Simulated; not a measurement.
# AlSiH2 (quartet): B3LYP, r2SCAN0 over a scan of the distance Si1–Al2, cc-pVDZ

Aim: run AlSiH2 (quartet) with these functionals over a scan of the distance Si1–Al2, and hold them against the top wave-function level at the same points.

Method: cc-pVDZ, all electrons in the functionals; program: unnamed code, Gaussian basis.

To be run: B3LYP, r2SCAN0, at 1.966 Å; 2.137 Å; 2.409 Å; 2.669 Å; 2.990 Å; 3.287 Å; 3.944 Å; 4.490 Å; 5.363 Å; 6.455 Å; 8.300 Å.

36 further runs of the same task are left out: 14 for a known fault of the program, 14 that didn't finish, 8 set aside as unsound or not needed.

### 1 What is computed

The geometry derives from a PBE0/def2-TZVP stationary point (not a proven minimum). One bond is set to the value named and the two fragments are kept rigid.

4 atoms, charge 0, spin multiplicity 4.

Atoms are counted from 1 here; the program's logs count them from 0.

Bond lengths: Si1–Al2 2.409 Å, Al2–H3 1.583 Å, Al2–H4 1.583 Å. Angles: Si1–Al2–H3 117.4°, Si1–Al2–H4 117.4°, H3–Al2–H4 125.2°.

As a file:

```xyz
4
charge 0, multiplicity 4
Si    0.0000    0.0000    1.2493
Al    0.0000    0.0000   -1.1594
H     0.0000    1.4055   -1.8880
H     0.0000   -1.4055   -1.8880
```

No dispersion term is added. B3LYP takes the VWN-RPA correlation.

The geometry shown and the zero of energy belong to the point 2.409 Å. The yardstick, UCCSDT(Q), and other wave-function levels (R restricted, U unrestricted, valence and pair active spaces) come from earlier runs.

### 2 B3LYP, 1.966 Å

Input file in.yaml:

```yaml
crystal:
  periodic: [false, false, false]
  atoms:
    - {symbol: Si, position_ang: [0.000000, 0.000000, 1.024436]}
    - {symbol: Al, position_ang: [0.000000, 0.000000, -0.941564]}
    - {symbol: H, position_ang: [0.000000, 1.405470, -1.670214]}
    - {symbol: H, position_ang: [0.000000, -1.405470, -1.670214]}
basis:
  gaussian: {orbitals: cc-pVDZ}
magnetization: {spin_polarized: true, initial_magnetization: 3}
hamiltonian: {xc: {name: B3LYP}}
```

Run with:

```
$ dft run in.yaml --threads 1 --pin off --events-out ev --progress --plain --max-ram 2393MiB
```

What it wrote:

```text
Functional definition: B3LYP
  name "B3LYP"
  cite "Stephens, Devlin, Chabalowski & Frisch, J. Phys. Chem. 98, 11623 (1994) doi:10.1021/j100096a001"
  cite "Becke, Phys. Rev. A 38, 3098 (1988) doi:10.1103/PhysRevA.38.3098"
  cite "Lee, Yang & Parr, Phys. Rev. B 37, 785 (1988) doi:10.1103/PhysRevB.37.785"
  cite "Vosko, Wilk & Nusair, Can. J. Phys. 58, 1200 (1980) doi:10.1139/p80-159"
  parameter a0 = 0.2
  parameter ax = 0.72
  parameter ac = 0.81
  exchange = (1 - a0 - ax)*slater_x + ax*b88_x + a0*exact_x
  correlation = (1 - ac)*vwn_rpa_c + ac*lyp_c
451 factors; integrals over basis functions are off by at most 8.6e-4 eV
mean field evaluation 1: about -14502.3071 eV, gradient 8.2e0 eV
mean field evaluation 2: about -14502.5882 eV, gradient 6.1e0 eV
mean field evaluation 4: about -14503.0296 eV, gradient 1.7e-1 eV
mean field evaluation 8: about -14503.0766 eV, gradient 2.5e-2 eV
mean field evaluation 16: about -14503.0766 eV, gradient 3.6e-5 eV
mean field -14503.07657824 eV, -532.9782337119 hartree, gradient 3.6e-5 eV, S^2 3.751278; 0 other end points of the search recorded, 0 dependent functions left out
reference -14503.07679192 eV, -532.9782415646 hartree; 16, 13 occupied and 30, 33 virtual orbitals, 451 factors
Total energy: -14503.07679192 eV, -532.9782415646 hartree
```

Run time: 0.81 s. Hardware: 1 thread of Intel Xeon 6975P-C, shared host.

From the report: ⟨S²⟩ of the determinant 3.751 (pure quartet: 3.75).

### 3 B3LYP, 2.137 Å

Input file in.yaml:

```yaml
crystal:
  periodic: [false, false, false]
  atoms:
    - {symbol: Si, position_ang: [0.000000, 0.000000, 1.111302]}
    - {symbol: Al, position_ang: [0.000000, 0.000000, -1.025698]}
    - {symbol: H, position_ang: [0.000000, 1.405470, -1.754348]}
    - {symbol: H, position_ang: [0.000000, -1.405470, -1.754348]}
basis:
  gaussian: {orbitals: cc-pVDZ}
magnetization: {spin_polarized: true, initial_magnetization: 3}
hamiltonian: {xc: {name: B3LYP}}
```

Same command.

What it wrote, shortened:

```text
Functional definition: B3LYP
  name "B3LYP"
  cite "Stephens, Devlin, Chabalowski & Frisch, J. Phys. Chem. 98, 11623 (1994) doi:10.1021/j100096a001"
  cite "Becke, Phys. Rev. A 38, 3098 (1988) doi:10.1103/PhysRevA.38.3098"
  cite "Lee, Yang & Parr, Phys. Rev. B 37, 785 (1988) doi:10.1103/PhysRevB.37.785"
  cite "Vosko, Wilk & Nusair, Can. J. Phys. 58, 1200 (1980) doi:10.1139/p80-159"
[...]
451 factors; integrals over basis functions are off by at most 8.9e-4 eV
[...]
mean field -14504.09691583 eV, -533.0157304269 hartree, gradient 3.4e-5 eV, S^2 3.751005; 0 other end points of the search recorded, 0 dependent functions left out
reference -14504.09713120 eV, -533.0157383416 hartree; 16, 13 occupied and 30, 33 virtual orbitals, 451 factors
Total energy: -14504.09713120 eV, -533.0157383416 hartree
```

It took 0.87 s on 1 thread of Intel Xeon 6975P-C, shared host.

From the report: ⟨S²⟩ of the determinant 3.751 (pure quartet: 3.75).

### 4 B3LYP, 2.409 Å

Input file in.yaml:

```yaml
crystal:
  periodic: [false, false, false]
  atoms:
    - {symbol: Si, position_ang: [0.000000, 0.000000, 1.249328]}
    - {symbol: Al, position_ang: [0.000000, 0.000000, -1.159384]}
    - {symbol: H, position_ang: [0.000000, 1.405470, -1.888034]}
    - {symbol: H, position_ang: [0.000000, -1.405470, -1.888034]}
basis:
  gaussian: {orbitals: cc-pVDZ}
magnetization: {spin_polarized: true, initial_magnetization: 3}
hamiltonian: {xc: {name: B3LYP}}
```

The command is unchanged.

What it wrote, shortened:

```text
Functional definition: B3LYP
  name "B3LYP"
  cite "Stephens, Devlin, Chabalowski & Frisch, J. Phys. Chem. 98, 11623 (1994) doi:10.1021/j100096a001"
  cite "Becke, Phys. Rev. A 38, 3098 (1988) doi:10.1103/PhysRevA.38.3098"
  cite "Lee, Yang & Parr, Phys. Rev. B 37, 785 (1988) doi:10.1103/PhysRevB.37.785"
  cite "Vosko, Wilk & Nusair, Can. J. Phys. 58, 1200 (1980) doi:10.1139/p80-159"
[...]
451 factors; integrals over basis functions are off by at most 9.2e-4 eV
[...]
mean field -14504.57474066 eV, -533.0332901653 hartree, gradient 3.3e-5 eV, S^2 3.750823; 0 other end points of the search recorded, 0 dependent functions left out
reference -14504.57495856 eV, -533.0332981731 hartree; 16, 13 occupied and 30, 33 virtual orbitals, 451 factors
Total energy: -14504.57495856 eV, -533.0332981731 hartree
```

Wall time 0.84 s (1 thread of Intel Xeon 6975P-C, shared host).

From the report: ⟨S²⟩ of the determinant 3.751 (pure quartet: 3.75).

### 5 B3LYP, 2.669 Å

Input file in.yaml:

```yaml
crystal:
  periodic: [false, false, false]
  atoms:
    - {symbol: Si, position_ang: [0.000000, 0.000000, 1.381551]}
    - {symbol: Al, position_ang: [0.000000, 0.000000, -1.287449]}
    - {symbol: H, position_ang: [0.000000, 1.405470, -2.016099]}
    - {symbol: H, position_ang: [0.000000, -1.405470, -2.016099]}
basis:
  gaussian: {orbitals: cc-pVDZ}
magnetization: {spin_polarized: true, initial_magnetization: 3}
hamiltonian: {xc: {name: B3LYP}}
```

The command is unchanged.

What it wrote, shortened:

```text
Functional definition: B3LYP
  name "B3LYP"
  cite "Stephens, Devlin, Chabalowski & Frisch, J. Phys. Chem. 98, 11623 (1994) doi:10.1021/j100096a001"
  cite "Becke, Phys. Rev. A 38, 3098 (1988) doi:10.1103/PhysRevA.38.3098"
  cite "Lee, Yang & Parr, Phys. Rev. B 37, 785 (1988) doi:10.1103/PhysRevB.37.785"
  cite "Vosko, Wilk & Nusair, Can. J. Phys. 58, 1200 (1980) doi:10.1139/p80-159"
[...]
451 factors; integrals over basis functions are off by at most 9.5e-4 eV
[...]
mean field -14504.44355001 eV, -533.0284689978 hartree, gradient 4.7e-5 eV, S^2 3.750905; 0 other end points of the search recorded, 0 dependent functions left out
reference -14504.44377067 eV, -533.0284771070 hartree; 16, 13 occupied and 30, 33 virtual orbitals, 451 factors
Total energy: -14504.44377067 eV, -533.0284771070 hartree
```

It took 0.81 s on 1 thread of Intel Xeon 6975P-C, shared host.

From the report: ⟨S²⟩ of the determinant 3.751 (pure quartet: 3.75).

From 2.409 Å: +3.0 kcal/mol.

### 6 B3LYP, 2.990 Å

Input file in.yaml:

```yaml
crystal:
  periodic: [false, false, false]
  atoms:
    - {symbol: Si, position_ang: [0.000000, 0.000000, 1.544615]}
    - {symbol: Al, position_ang: [0.000000, 0.000000, -1.445385]}
    - {symbol: H, position_ang: [0.000000, 1.405470, -2.174035]}
    - {symbol: H, position_ang: [0.000000, -1.405470, -2.174035]}
basis:
  gaussian: {orbitals: cc-pVDZ}
magnetization: {spin_polarized: true, initial_magnetization: 3}
hamiltonian: {xc: {name: B3LYP}}
```

Launched as before.

What it wrote, shortened:

```text
Functional definition: B3LYP
  name "B3LYP"
  cite "Stephens, Devlin, Chabalowski & Frisch, J. Phys. Chem. 98, 11623 (1994) doi:10.1021/j100096a001"
  cite "Becke, Phys. Rev. A 38, 3098 (1988) doi:10.1103/PhysRevA.38.3098"
  cite "Lee, Yang & Parr, Phys. Rev. B 37, 785 (1988) doi:10.1103/PhysRevB.37.785"
  cite "Vosko, Wilk & Nusair, Can. J. Phys. 58, 1200 (1980) doi:10.1139/p80-159"
[...]
451 factors; integrals over basis functions are off by at most 1.0e-3 eV
[...]
mean field -14504.04624756 eV, -533.0138684021 hartree, gradient 5.7e-5 eV, S^2 3.751303; 0 other end points of the search recorded, 0 dependent functions left out
reference -14504.04647286 eV, -533.0138766819 hartree; 16, 13 occupied and 30, 33 virtual orbitals, 451 factors
Total energy: -14504.04647286 eV, -533.0138766819 hartree
```

It took 0.78 s on 1 thread of Intel Xeon 6975P-C, shared host.

From the report: ⟨S²⟩ of the determinant 3.751 (pure quartet: 3.75).

From 2.409 Å: +12.2 kcal/mol.

### 7 B3LYP, 3.287 Å

Input file in.yaml:

```yaml
crystal:
  periodic: [false, false, false]
  atoms:
    - {symbol: Si, position_ang: [0.000000, 0.000000, 1.695488]}
    - {symbol: Al, position_ang: [0.000000, 0.000000, -1.591512]}
    - {symbol: H, position_ang: [0.000000, 1.405470, -2.320162]}
    - {symbol: H, position_ang: [0.000000, -1.405470, -2.320162]}
basis:
  gaussian: {orbitals: cc-pVDZ}
magnetization: {spin_polarized: true, initial_magnetization: 3}
hamiltonian: {xc: {name: B3LYP}}
```

Same command.

What it wrote, shortened:

```text
Functional definition: B3LYP
  name "B3LYP"
  cite "Stephens, Devlin, Chabalowski & Frisch, J. Phys. Chem. 98, 11623 (1994) doi:10.1021/j100096a001"
  cite "Becke, Phys. Rev. A 38, 3098 (1988) doi:10.1103/PhysRevA.38.3098"
  cite "Lee, Yang & Parr, Phys. Rev. B 37, 785 (1988) doi:10.1103/PhysRevB.37.785"
  cite "Vosko, Wilk & Nusair, Can. J. Phys. 58, 1200 (1980) doi:10.1139/p80-159"
[...]
451 factors; integrals over basis functions are off by at most 1.0e-3 eV
[...]
mean field -14503.67356838 eV, -533.0001726948 hartree, gradient 3.9e-5 eV, S^2 3.751862; 0 other end points of the search recorded, 0 dependent functions left out
reference -14503.67379966 eV, -533.0001811944 hartree; 16, 13 occupied and 30, 33 virtual orbitals, 451 factors
Total energy: -14503.67379966 eV, -533.0001811944 hartree
```

Wall time 0.91 s (1 thread of Intel Xeon 6975P-C, shared host).

From the report: ⟨S²⟩ of the determinant 3.752 (pure quartet: 3.75).

From 2.409 Å: +20.8 kcal/mol.

### 8 B3LYP, 3.944 Å

Input file in.yaml:

```yaml
crystal:
  periodic: [false, false, false]
  atoms:
    - {symbol: Si, position_ang: [0.000000, 0.000000, 2.029236]}
    - {symbol: Al, position_ang: [0.000000, 0.000000, -1.914764]}
    - {symbol: H, position_ang: [0.000000, 1.405470, -2.643414]}
    - {symbol: H, position_ang: [0.000000, -1.405470, -2.643414]}
basis:
  gaussian: {orbitals: cc-pVDZ}
magnetization: {spin_polarized: true, initial_magnetization: 3}
hamiltonian: {xc: {name: B3LYP}}
```

Same command.

What it wrote, shortened:

```text
Functional definition: B3LYP
  name "B3LYP"
  cite "Stephens, Devlin, Chabalowski & Frisch, J. Phys. Chem. 98, 11623 (1994) doi:10.1021/j100096a001"
  cite "Becke, Phys. Rev. A 38, 3098 (1988) doi:10.1103/PhysRevA.38.3098"
  cite "Lee, Yang & Parr, Phys. Rev. B 37, 785 (1988) doi:10.1103/PhysRevB.37.785"
  cite "Vosko, Wilk & Nusair, Can. J. Phys. 58, 1200 (1980) doi:10.1139/p80-159"
[...]
451 factors; integrals over basis functions are off by at most 1.0e-3 eV
[...]
mean field -14503.13239676 eV, -532.9802850049 hartree, gradient 2.5e-5 eV, S^2 3.753221; 2 other end points of the search recorded, 0 dependent functions left out
reference -14503.13264191 eV, -532.9802940136 hartree; 16, 13 occupied and 30, 33 virtual orbitals, 451 factors
Total energy: -14503.13264191 eV, -532.9802940136 hartree
```

It took 1.1 s on 1 thread of Intel Xeon 6975P-C, shared host.

From the report: ⟨S²⟩ of the determinant 3.753 (pure quartet: 3.75).

From 2.409 Å: +33.3 kcal/mol.

### 9 B3LYP, 4.490 Å

Input file in.yaml:

```yaml
crystal:
  periodic: [false, false, false]
  atoms:
    - {symbol: Si, position_ang: [0.000000, 0.000000, 2.306597]}
    - {symbol: Al, position_ang: [0.000000, 0.000000, -2.183403]}
    - {symbol: H, position_ang: [0.000000, 1.405470, -2.912053]}
    - {symbol: H, position_ang: [0.000000, -1.405470, -2.912053]}
basis:
  gaussian: {orbitals: cc-pVDZ}
magnetization: {spin_polarized: true, initial_magnetization: 3}
hamiltonian: {xc: {name: B3LYP}}
```

The command is unchanged.

What it wrote, shortened:

```text
Functional definition: B3LYP
  name "B3LYP"
  cite "Stephens, Devlin, Chabalowski & Frisch, J. Phys. Chem. 98, 11623 (1994) doi:10.1021/j100096a001"
  cite "Becke, Phys. Rev. A 38, 3098 (1988) doi:10.1103/PhysRevA.38.3098"
  cite "Lee, Yang & Parr, Phys. Rev. B 37, 785 (1988) doi:10.1103/PhysRevB.37.785"
  cite "Vosko, Wilk & Nusair, Can. J. Phys. 58, 1200 (1980) doi:10.1139/p80-159"
[...]
451 factors; integrals over basis functions are off by at most 1.0e-3 eV
[...]
mean field -14502.93454659 eV, -532.9730141452 hartree, gradient 1.3e-6 eV, S^2 3.753894; 9 other end points of the search recorded, 0 dependent functions left out
reference -14502.93479835 eV, -532.9730233972 hartree; 16, 13 occupied and 30, 33 virtual orbitals, 451 factors
Total energy: -14502.93479835 eV, -532.9730233972 hartree
```

Wall time 4.1 s (1 thread of Intel Xeon 6975P-C, shared host).

From the report: ⟨S²⟩ of the determinant 3.754 (pure quartet: 3.75).

From 2.409 Å: +37.8 kcal/mol.

### 10 B3LYP, 5.363 Å

Input file in.yaml:

```yaml
crystal:
  periodic: [false, false, false]
  atoms:
    - {symbol: Si, position_ang: [0.000000, 0.000000, 4.386575]}
    - {symbol: Al, position_ang: [0.000000, 0.000000, -0.976425]}
    - {symbol: H, position_ang: [0.000000, 1.405470, -1.705075]}
    - {symbol: H, position_ang: [0.000000, -1.405470, -1.705075]}
basis:
  gaussian: {orbitals: cc-pVDZ}
magnetization: {spin_polarized: true, initial_magnetization: 3}
hamiltonian: {xc: {name: B3LYP}}
```

The command is unchanged.

What it wrote, shortened:

```text
Functional definition: B3LYP
  name "B3LYP"
  cite "Stephens, Devlin, Chabalowski & Frisch, J. Phys. Chem. 98, 11623 (1994) doi:10.1021/j100096a001"
  cite "Becke, Phys. Rev. A 38, 3098 (1988) doi:10.1103/PhysRevA.38.3098"
  cite "Lee, Yang & Parr, Phys. Rev. B 37, 785 (1988) doi:10.1103/PhysRevB.37.785"
  cite "Vosko, Wilk & Nusair, Can. J. Phys. 58, 1200 (1980) doi:10.1139/p80-159"
[...]
451 factors; integrals over basis functions are off by at most 1.0e-3 eV
[...]
mean field -14502.82178997 eV, -532.9688704158 hartree, gradient 9.3e-6 eV, S^2 3.754332; 9 other end points of the search recorded, 0 dependent functions left out
reference -14502.82205508 eV, -532.9688801585 hartree; 16, 13 occupied and 30, 33 virtual orbitals, 451 factors
Total energy: -14502.82205508 eV, -532.9688801585 hartree
```

It took 4.1 s on 1 thread of Intel Xeon 6975P-C, shared host.

From the report: ⟨S²⟩ of the determinant 3.754 (pure quartet: 3.75).

From 2.409 Å: +40.4 kcal/mol.

### 11 B3LYP, 6.455 Å

Input file in.yaml:

```yaml
crystal:
  periodic: [false, false, false]
  atoms:
    - {symbol: Si, position_ang: [0.000000, 0.000000, 5.205575]}
    - {symbol: Al, position_ang: [0.000000, 0.000000, -1.249425]}
    - {symbol: H, position_ang: [0.000000, 1.405470, -1.978075]}
    - {symbol: H, position_ang: [0.000000, -1.405470, -1.978075]}
basis:
  gaussian: {orbitals: cc-pVDZ}
magnetization: {spin_polarized: true, initial_magnetization: 3}
hamiltonian: {xc: {name: B3LYP}}
```

Launched as before.

What it wrote, shortened:

```text
Functional definition: B3LYP
  name "B3LYP"
  cite "Stephens, Devlin, Chabalowski & Frisch, J. Phys. Chem. 98, 11623 (1994) doi:10.1021/j100096a001"
  cite "Becke, Phys. Rev. A 38, 3098 (1988) doi:10.1103/PhysRevA.38.3098"
  cite "Lee, Yang & Parr, Phys. Rev. B 37, 785 (1988) doi:10.1103/PhysRevB.37.785"
  cite "Vosko, Wilk & Nusair, Can. J. Phys. 58, 1200 (1980) doi:10.1139/p80-159"
[...]
451 factors; integrals over basis functions are off by at most 1.0e-3 eV
[...]
mean field -14502.79614313 eV, -532.9679279118 hartree, gradient 3.3e-6 eV, S^2 3.754439; 10 other end points of the search recorded, 0 dependent functions left out
reference -14502.79642148 eV, -532.9679381411 hartree; 16, 13 occupied and 30, 33 virtual orbitals, 451 factors
Total energy: -14502.79642148 eV, -532.9679381411 hartree
```

Run time: 4.9 s. Hardware: 1 thread of Intel Xeon 6975P-C, shared host.

From the report: ⟨S²⟩ of the determinant 3.754 (pure quartet: 3.75).

From 2.409 Å: +41.0 kcal/mol.

### 12 B3LYP, 8.300 Å

Input file in.yaml:

```yaml
crystal:
  periodic: [false, false, false]
  atoms:
    - {symbol: Si, position_ang: [0.000000, 0.000000, 6.589325]}
    - {symbol: Al, position_ang: [0.000000, 0.000000, -1.710675]}
    - {symbol: H, position_ang: [0.000000, 1.405470, -2.439325]}
    - {symbol: H, position_ang: [0.000000, -1.405470, -2.439325]}
basis:
  gaussian: {orbitals: cc-pVDZ}
magnetization: {spin_polarized: true, initial_magnetization: 3}
hamiltonian: {xc: {name: B3LYP}}
```

The command is unchanged.

What it wrote, shortened:

```text
Functional definition: B3LYP
  name "B3LYP"
  cite "Stephens, Devlin, Chabalowski & Frisch, J. Phys. Chem. 98, 11623 (1994) doi:10.1021/j100096a001"
  cite "Becke, Phys. Rev. A 38, 3098 (1988) doi:10.1103/PhysRevA.38.3098"
  cite "Lee, Yang & Parr, Phys. Rev. B 37, 785 (1988) doi:10.1103/PhysRevB.37.785"
  cite "Vosko, Wilk & Nusair, Can. J. Phys. 58, 1200 (1980) doi:10.1139/p80-159"
[...]
451 factors; integrals over basis functions are off by at most 1.0e-3 eV
[...]
mean field -14502.79253743 eV, -532.9677954048 hartree, gradient 9.0e-6 eV, S^2 3.754448; 9 other end points of the search recorded, 0 dependent functions left out
reference -14502.79284365 eV, -532.9678066580 hartree; 16, 13 occupied and 30, 33 virtual orbitals, 451 factors
Total energy: -14502.79284365 eV, -532.9678066580 hartree
```

Wall time 6 s (1 thread of Intel Xeon 6975P-C, shared host).

From the report: ⟨S²⟩ of the determinant 3.754 (pure quartet: 3.75).

From 2.409 Å: +41.1 kcal/mol.

### 13 r2SCAN0, 1.966 Å

Input file in.yaml:

```yaml
crystal:
  periodic: [false, false, false]
  atoms:
    - {symbol: Si, position_ang: [0.000000, 0.000000, 1.024436]}
    - {symbol: Al, position_ang: [0.000000, 0.000000, -0.941564]}
    - {symbol: H, position_ang: [0.000000, 1.405470, -1.670214]}
    - {symbol: H, position_ang: [0.000000, -1.405470, -1.670214]}
basis:
  gaussian: {orbitals: cc-pVDZ}
magnetization: {spin_polarized: true, initial_magnetization: 3}
hamiltonian: {xc: {name: r2SCAN0}}
```

Same command.

What it wrote, shortened:

```text
Functional definition: r2SCAN0
  name "r2SCAN0"
  cite "Bursch, Neugebauer, Ehlert & Grimme, J. Chem. Phys. 156, 134105 (2022) doi:10.1063/5.0086040"
  cite "Furness, Kaplan, Ning, Perdew & Sun, J. Phys. Chem. Lett. 11, 8208 (2020) doi:10.1021/acs.jpclett.0c02405"
  cite "Furness, Kaplan, Ning, Perdew & Sun, J. Phys. Chem. Lett. 11, 9248 (2020) doi:10.1021/acs.jpclett.0c03077"
  parent r2scan
[...]
451 factors; integrals over basis functions are off by at most 8.6e-4 eV
[...]
mean field -14500.45494225 eV, -532.8818903664 hartree, gradient 3.5e-5 eV, S^2 3.752101; 0 other end points of the search recorded, 0 dependent functions left out
reference -14500.45495279 eV, -532.8818907538 hartree; 16, 13 occupied and 30, 33 virtual orbitals, 451 factors
Total energy: -14500.45495279 eV, -532.8818907538 hartree
```

Run time: 1.6 s. Hardware: 1 thread of Intel Xeon 6975P-C, shared host.

From the report: ⟨S²⟩ of the determinant 3.752 (pure quartet: 3.75).

### 14 r2SCAN0, 2.137 Å

Input file in.yaml:

```yaml
crystal:
  periodic: [false, false, false]
  atoms:
    - {symbol: Si, position_ang: [0.000000, 0.000000, 1.111302]}
    - {symbol: Al, position_ang: [0.000000, 0.000000, -1.025698]}
    - {symbol: H, position_ang: [0.000000, 1.405470, -1.754348]}
    - {symbol: H, position_ang: [0.000000, -1.405470, -1.754348]}
basis:
  gaussian: {orbitals: cc-pVDZ}
magnetization: {spin_polarized: true, initial_magnetization: 3}
hamiltonian: {xc: {name: r2SCAN0}}
```

The command is unchanged.

What it wrote, shortened:

```text
Functional definition: r2SCAN0
  name "r2SCAN0"
  cite "Bursch, Neugebauer, Ehlert & Grimme, J. Chem. Phys. 156, 134105 (2022) doi:10.1063/5.0086040"
  cite "Furness, Kaplan, Ning, Perdew & Sun, J. Phys. Chem. Lett. 11, 8208 (2020) doi:10.1021/acs.jpclett.0c02405"
  cite "Furness, Kaplan, Ning, Perdew & Sun, J. Phys. Chem. Lett. 11, 9248 (2020) doi:10.1021/acs.jpclett.0c03077"
  parent r2scan
[...]
451 factors; integrals over basis functions are off by at most 8.9e-4 eV
[...]
mean field -14501.47248683 eV, -532.9192844398 hartree, gradient 1.9e-5 eV, S^2 3.751678; 0 other end points of the search recorded, 0 dependent functions left out
reference -14501.47249752 eV, -532.9192848327 hartree; 16, 13 occupied and 30, 33 virtual orbitals, 451 factors
Total energy: -14501.47249752 eV, -532.9192848327 hartree
```

Wall time 1.7 s (1 thread of Intel Xeon 6975P-C, shared host).

From the report: ⟨S²⟩ of the determinant 3.752 (pure quartet: 3.75).

(Continued in part 2 of 2.)
